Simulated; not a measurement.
With PBE (plane waves, PAW), TiAl3 in the tetragonal phase (I4/mmm; Al on 2b, Al on 4d, Ti on 2a) relaxes to a = 3.845 Å, c = 8.622 Å. Al on 2b has 12 nearest neighbours from 2.72 Å (cuboctahedral); Al on 4d has 12 nearest neighbours from 2.72 Å (cuboctahedral). Against the elements it lies at -0.39 eV/atom, with no fitted shifts.

Electronic character: metallic (no gap).

The bulk modulus is 1050 kbar.

Measured, for comparison: ΔH_f (eV/atom) -0.38 [room temperature; 298 K; as given in Amanda Wang, Ryan Kingsbury, Matthew McDermott et al., Scientific Reports (2021), doi:10.1038/s41598-021-94550-5] against -0.39. The calculation is for a static lattice.

Symmetry was held in the PBE relaxation. The run is not spin-polarised. Axis ratios of metals converge slowly with the k-mesh, so a and c are less sure than the volume. The references are the lowest solids computed at this level, not always the standard phases.

Potentials: the later of the program's two PAW sets.
